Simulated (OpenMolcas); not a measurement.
# A workflow on C2H6Si (SMILES C[Si]C), part 3 of 3

OpenMolcas 26.06. The steps go on from the part before.

### 6 An energy scan at MC-PDFT[tPBE](2,2)/ANO-R1 (sfX2C, RICD fitting) (run 5)

Input file step5.inp:

```
>>> COPY $CurrDir/step2.RasOrb $Project.RasOrb
>>> ForEach K in (1, 2, 3, 4, 5, 6, 7, 8, 9)

&GATEWAY
  COORD
  $CurrDir/point$K.xyz
  BASIS
  ANO-R1
  GROUP
  NoSym
  RICD

&SEWARD

&RASSCF
  FILEORB
  $Project.RasOrb
  SPIN
  1
  NACTEL
  2 0 0
  INACTIVE
  15
  RAS2
  2
  ORBLISTING
  Nothing

&MCPDFT
  KSDFT
  T:PBE
>>> EndDo
```

The run is started by

```
$ export MOLCAS_MEM=1860
$ pymolcas step5.inp > step5.log
```

The log of the run:

```text
--- Start Module: gateway ---

                                              &GATEWAY

                       available to each process: 1.9 GB of memory, 1 thread

++    Symmetry information:
      ---------------------

                    Character Table for C1

                             E
                    a        1  x, y, xy, Rz, z, xz, Ry, yz, Rx, I
--

++    Basis set information:
      ----------------------

      Basis set label: C.ANO-R...3S2P1D.

      Electronic valence basis set:
      ------------------
      Associated Effective Charge   6.000000 au
      Associated Actual Charge      6.000000 au
      Nuclear Model: Finite nucleus - Gaussian distribution
        Gaussian exponent, Xi/bohr**(-2):  6.80775E+08

      Shell  nPrim  nBasis  Cartesian Spherical Contaminant
         s      12       3        X
         p       7       2        X
         d       3       1                 X

      Basis set label: SI.ANO-R...4S3P1D.

      Electronic valence basis set:
      ------------------
      Associated Effective Charge  14.000000 au
      Associated Actual Charge     14.000000 au
      Nuclear Model: Finite nucleus - Gaussian distribution
        Gaussian exponent, Xi/bohr**(-2):  4.34677E+08

      Shell  nPrim  nBasis  Cartesian Spherical Contaminant
         s      16       4        X
         p      11       3        X
         d       7       1                 X

      Basis set label: C.ANO-R...3S2P1D.

      Electronic valence basis set:
      ------------------
      Associated Effective Charge   6.000000 au
      Associated Actual Charge      6.000000 au
      Nuclear Model: Finite nucleus - Gaussian distribution
        Gaussian exponent, Xi/bohr**(-2):  6.80775E+08

      Shell  nPrim  nBasis  Cartesian Spherical Contaminant
         s      12       3        X
         p       7       2        X
         d       3       1                 X

      Basis set label: H.ANO-R...2S1P.

      Electronic valence basis set:
      ------------------
      Associated Effective Charge   1.000000 au
      Associated Actual Charge      1.000000 au
      Nuclear Model: Finite nucleus - Gaussian distribution
        Gaussian exponent, Xi/bohr**(-2):  2.12482E+09

      Shell  nPrim  nBasis  Cartesian Spherical Contaminant
         s       7       2        X
         p       4       1        X
--

++    Molecular structure info:
      -------------------------

                    ************************************************
                    **** Cartesian Coordinates / bohr, angstrom ****
                    ************************************************

     Center  Label                x              y              z                     x              y              z
        1      C1              -1.166775       1.872337      -1.573949             -0.617431       0.990798      -0.832898
        2      SI2              1.524572      -0.484152      -1.777095              0.806769      -0.256202      -0.940398
        3      C3               0.967292      -2.127646       1.357583              0.511869      -1.125902       0.718402
[... 5 lines of this table left out ...]
        9      H9               1.774016      -0.856995       2.795854              0.938769      -0.453502       1.479502

                    ***************************************
                    *    InterNuclear Distances / bohr    *
                    ***************************************

               1 C1            2 SI2           3 C3            4 H4            5 H5            6 H6
    1 C1       0.000000
    2 SI2      3.582968        0.000000
    3 C3       5.398888        3.582993        0.000000
    4 H4       1.874608        4.459497        5.853866        0.000000
[... 4 lines of this table left out ...]
    9 H9       5.932342        4.594898        2.081822        6.826300        7.659199        5.366636

               7 H7            8 H8            9 H9
    7 H7       0.000000
    8 H8       3.379171        0.000000
    9 H9       3.323553        3.333729        0.000000

                    *******************************************
                    *    InterNuclear Distances / angstrom    *
                    *******************************************

               1 C1            2 SI2           3 C3            4 H4            5 H5            6 H6
    1 C1       0.000000
    2 SI2      1.896025        0.000000
    3 C3       2.856969        1.896038        0.000000
    4 H4       0.992000        2.359864        3.097733        0.000000
[... 4 lines of this table left out ...]
    9 H9       3.139260        2.431515        1.101653        3.612322        4.053073        2.839901

               7 H7            8 H8            9 H9
    7 H7       0.000000
    8 H8       1.788180        0.000000
    9 H9       1.758749        1.764134        0.000000

                    **************************************
                    *    Valence Bond Angles / degree    *
                    **************************************
                          Atom centers                 Phi
                      4 H4       1 C1       5 H5       107.07
                      4 H4       1 C1       6 H6       106.41
                      5 H5       1 C1       6 H6       109.79
                      7 H7       3 C3       8 H8       109.77
                      7 H7       3 C3       9 H9       106.40
                      8 H8       3 C3       9 H9       107.12
--

            Nuclear Potential Energy             98.16590254 au

--- Stop Module: gateway /rc=_RC_ALL_IS_WELL_ ---

--- Start Module: seward ---

                                              &SEWARD

[... 128 lines left out ...]
      Convergence after 12 iterations
[... 12 lines left out ...]
      conf/sym  11     Coeff  Weight
[... 14 lines left out ...]
      RASSCF energy for state  1                   -368.78233517
[... 42 lines left out ...]
      Dipole Moment (debye):
[... 109 lines left out ...]
      Wave function energy weight                0.00
[... 263 lines left out ...]
      Nuclear repulsion energy =   97.70407684
[... 89 lines left out ...]
      printout of CI-coefficients larger than  0.05 for root  1
[... 9 lines left out ...]
      *                                                    Final results                                                     *
[... 19 lines left out ...]
::    RASSCF root number  1 Total energy:   -368.79314953
[... 83 lines left out ...]
      Spin density orbitals for root   1 are written to the SPDORB.1 file
[... 117 lines left out ...]
      Total MCPDFT energy for state   1                                  -369.64870797
[... 280 lines left out ...]
      Convergence after 12 iterations
[... 12 lines left out ...]
      conf/sym  11     Coeff  Weight
[... 14 lines left out ...]
      RASSCF energy for state  1                   -368.78913729
[... 42 lines left out ...]
      Dipole Moment (debye):
[... 109 lines left out ...]
      Wave function energy weight                0.00
[... 263 lines left out ...]
      Nuclear repulsion energy =   96.78768247
[... 89 lines left out ...]
      printout of CI-coefficients larger than  0.05 for root  1
[... 9 lines left out ...]
      *                                                    Final results                                                     *
[... 19 lines left out ...]
::    RASSCF root number  1 Total energy:   -368.77029078
[... 83 lines left out ...]
      Spin density orbitals for root   1 are written to the SPDORB.1 file
[... 117 lines left out ...]
      Total MCPDFT energy for state   1                                  -369.62380266
[... 278 lines left out ...]
      Convergence after 14 iterations
[... 12 lines left out ...]
      conf/sym  11     Coeff  Weight
[... 14 lines left out ...]
      RASSCF energy for state  1                   -368.73832072
[... 42 lines left out ...]
      Dipole Moment (debye):
[... 109 lines left out ...]
      Wave function energy weight                0.00
[... 261 lines left out ...]
      Nuclear repulsion energy =   95.62621779
[... 89 lines left out ...]
      printout of CI-coefficients larger than  0.05 for root  1
[... 9 lines left out ...]
      *                                                    Final results                                                     *
[... 19 lines left out ...]
::    RASSCF root number  1 Total energy:   -368.70242160
[... 83 lines left out ...]
      Spin density orbitals for root   1 are written to the SPDORB.1 file
[... 117 lines left out ...]
      Total MCPDFT energy for state   1                                  -369.54925473
[... 278 lines left out ...]
      Convergence after 14 iterations
[... 12 lines left out ...]
      conf/sym  11     Coeff  Weight
[... 14 lines left out ...]
      RASSCF energy for state  1                   -368.67173689
[... 42 lines left out ...]
      Dipole Moment (debye):
[... 109 lines left out ...]
      Wave function energy weight                0.00
[... 261 lines left out ...]
      Nuclear repulsion energy =   94.43948949
[... 89 lines left out ...]
      printout of CI-coefficients larger than  0.05 for root  1
[... 9 lines left out ...]
      *                                                    Final results                                                     *
[... 19 lines left out ...]
::    RASSCF root number  1 Total energy:   -368.65015139
[... 83 lines left out ...]
      Spin density orbitals for root   1 are written to the SPDORB.1 file
[... 117 lines left out ...]
      Total MCPDFT energy for state   1                                  -369.48688698
[... 278 lines left out ...]
      Convergence after 13 iterations
[... 12 lines left out ...]
      conf/sym  11     Coeff  Weight
[... 14 lines left out ...]
      RASSCF energy for state  1                   -368.64003307
[... 42 lines left out ...]
      Dipole Moment (debye):
[... 20 lines left out ...]
      LoProp Charges per center

                   C1       SI2      C3       H4       H5       H6       H7       H8       H9
      Nuclear      6.0000  14.0000   6.0000   1.0000   1.0000   1.0000   1.0000   1.0000   1.0000
      Electronic  -6.6886 -13.4928  -6.9542  -1.0191  -0.7578  -0.7770  -0.7736  -0.7618  -0.7752

      Total       -0.6886   0.5072  -0.9542  -0.0191   0.2422   0.2230   0.2264   0.2382   0.2248
--

      Natural Bond Order analysis for root number:  1

++    Natural Bond Order analysis
      ---------------------------
      Based on LoProp computed density
      -------------------------------------------------------------------------------------
      Atom A       Atom B       Bond Order | Atom A       Atom B       Bond Order
        C1           SI2            0.789  |   SI2          C3             0.780
      -------------------------------------------------------------------------------------
      NBO located      3.138 electrons involved in    2 bonds.
      NBO located      0.993 non-bonded electrons on atom C1
      NBO located      1.002 non-bonded electrons on atom SI2
      NBO located      1.000 non-bonded electrons on atom SI2
      NBO located      0.999 non-bonded electrons on atom SI2
      NBO located      0.999 non-bonded electrons on atom SI2
      NBO located      0.994 non-bonded electrons on atom SI2
      NBO located      0.989 non-bonded electrons on atom C3
      The remaining    8.408 electrons are to be considered as diffuse
--

--

      Average orbitals are written to the RASORB file
      Natural orbitals for root   1 are written to the RASORB.1 file
      Spin density orbitals for root   1 are written to the SPDORB.1 file

--- Stop Module: rasscf /rc=_RC_ALL_IS_WELL_ ---
--- Module rasscf spent 1 second ---

--- Start Module: mcpdft ---

                                              &MCPDFT

                       available to each process: 1.9 GB of memory, 1 thread

 ###############################################################################
 ###    WARNING: Deprecation warning: KSDF should be replaced                ###
 ###    with FUNC keyword                                                    ###
 ###############################################################################

++    Wave function specifications:
      -----------------------------

      Number of closed shell electrons          30
      Number of electrons in active shells       2
      Max number of holes in RAS1 space          0
      Max nr of electrons in RAS3 space          0
      Number of inactive orbitals               15
      Number of active orbitals                  2
      Number of secondary orbitals              59
      Spin quantum number                      0.0
      State symmetry                             1
      Number of CSFs                             3
      Number of RASSCF root(s) available         1
--

++    Orbital specifications:
      -----------------------

      Symmetry species                           1
                                                 a
      Frozen orbitals                            0
      Inactive orbitals                         15
      Active orbitals                            2
      RAS1 orbitals                              0
      RAS2 orbitals                              2
      RAS3 orbitals                              0
      Secondary orbitals                        59
      Deleted orbitals                           0
      Number of basis functions                 76
--

++    MCPDFT specifications:
      ----------------------

      Cholesky decomposition                     On
      Type of calculation                        MC-PDFT
      On-Top Functional                          T:PBE
      Exchange scaling factor                    1.00
      Correlation scaling factor                 1.00
      Wave function energy weight                0.00
--

      Numerical integration parameters
      --------------------------------
      Radial quadrature type:                         MHL
      Size of radial grid:                            75
      Lebedev angular grid:                           29
      Angular grid pruned with the crowding factor:  3.00E+00
                                 and fading factor:  6.00E+00
      Screening threshold for integral computation:   1.00E-11
      Radial quadrature accuracy:                     1.00E-25
      Maximum batch size:                             128
      AO values are stored on disk

++    DFT functional specifications:
      ------------------------------
      Using Libxc version: 6.2.2
      Please cite the following reference:
      S. Lehtola, C. Steigemann, M. J.T. Oliveira, and M. A.L. Marques.,  SoftwareX 7, 1–5 (2018) doi:10.1016/j.softx.2017.11.002

      * Perdew, Burke & Ernzerhof
        - J. P. Perdew, K. Burke, and M. Ernzerhof.,  Phys. Rev. Lett. 77, 3865 (1996) doi:10.1103/PhysRevLett.77.3865
        - J. P. Perdew, K. Burke, and M. Ernzerhof.,  Phys. Rev. Lett. 78, 1396 (1997) doi:10.1103/PhysRevLett.78.1396
      * Perdew, Burke & Ernzerhof
        - J. P. Perdew, K. Burke, and M. Ernzerhof.,  Phys. Rev. Lett. 77, 3865 (1996) doi:10.1103/PhysRevLett.77.3865
        - J. P. Perdew, K. Burke, and M. Ernzerhof.,  Phys. Rev. Lett. 78, 1396 (1997) doi:10.1103/PhysRevLett.78.1396
--
   File JOBOLD not found -- use JOBIPH.
      The MO-coefficients are taken from the file:
      JOBIPH
 Reference MC-SCF energies taken from JOBIPH

++    MC-PDFT RESULTS, STATE 0001
      ---------------------------

      MCSCF reference energy                                             -368.64003307

      Integrated total density:                                                 32.000
      Integrated alpha density before functional transformation:                16.000
      Integrated  beta density before functional transformation:                16.000
      Integrated alpha density  after functional transformation:                16.953
      Integrated  beta density  after functional transformation:                15.047
      Integrated alpha tau     before functional transformation:                 0.000
      Integrated  beta tau     before functional transformation:                 0.000
      Integrated alpha tau      after functional transformation:                 0.000
      Integrated  beta tau      after functional transformation:                 0.000
      NOTE:
      Densities after transformation are intermediate quantities
      and should not be interpreted as real spin densities

      Exchange energy scaling factor                                          1.000000
      Correlation energy scaling factor                                       1.000000

      Integrated alpha exchange energy                                      -16.681247
      Integrated beta  exchange energy                                      -15.967364
      Integrated  correlation   energy                                       -1.046718

      Nuclear Repulsion energy                                             93.73867878
      CASSCF contribution energy                                         -335.77898847
      On-top energy                                                       -33.69532993

      Total MCPDFT energy for state   1                                  -369.47431840
--

::    MCPDFT root number  1 Total energy:   -369.47431840

--- Stop Module: mcpdft /rc=_RC_ALL_IS_WELL_ ---

>>> END FOREACH

.##################.
.# Happy landing! #.
.##################.

    Timing: Wall=35.48 User=31.32 System=4.07
```

Run time: 36 s. Hardware: 1 thread of Intel Xeon 6975P-C (Granite Rapids), shared host; peak memory 0.082 GiB.

The scan, from its lowest point:

```
H4–C1 (Å)  energy (kJ/mol)
    0.992             26.6
    1.102              0.0
    1.212             12.4
    1.377             65.4
    1.598            156.1
    1.873            261.1
    2.204            355.0
    2.644            424.9
    3.305            457.9
```

### 7 Summary of results

The summary covers parts 1 to 3.

```
                                                   quantity          value
                             run 1, HF/ANO-R0: total energy  -368.25639 Eh
                            run 1, HF/ANO-R0: dipole moment         0.29 D
                              run 1, HF/ANO-R0: HOMO energy       -9.15 eV
                              run 1, HF/ANO-R0: LUMO energy        0.91 eV
                            run 1, HF/ANO-R0: HOMO–LUMO gap       10.06 eV
                    run 2, CASSCF(2,2)/ANO-R1: total energy  -368.79315 Eh
  run 2, CASSCF(2,2)/ANO-R1: dipole moment (CASSCF density)         1.15 D
       run 3, CASPT2(2,2)/ANO-R1: lowest energy of the scan  -369.16293 Eh
    run 4, SC-NEVPT2(2,2)/ANO-R1: lowest energy of the scan  -369.16006 Eh
run 5, MC-PDFT[tPBE](2,2)/ANO-R1: lowest energy of the scan  -369.64871 Eh
```

Mulliken charges (run 2, CASSCF(2,2)/ANO-R1) run from -0.26 on C3 to +0.22 on Si2; they depend strongly on the basis.
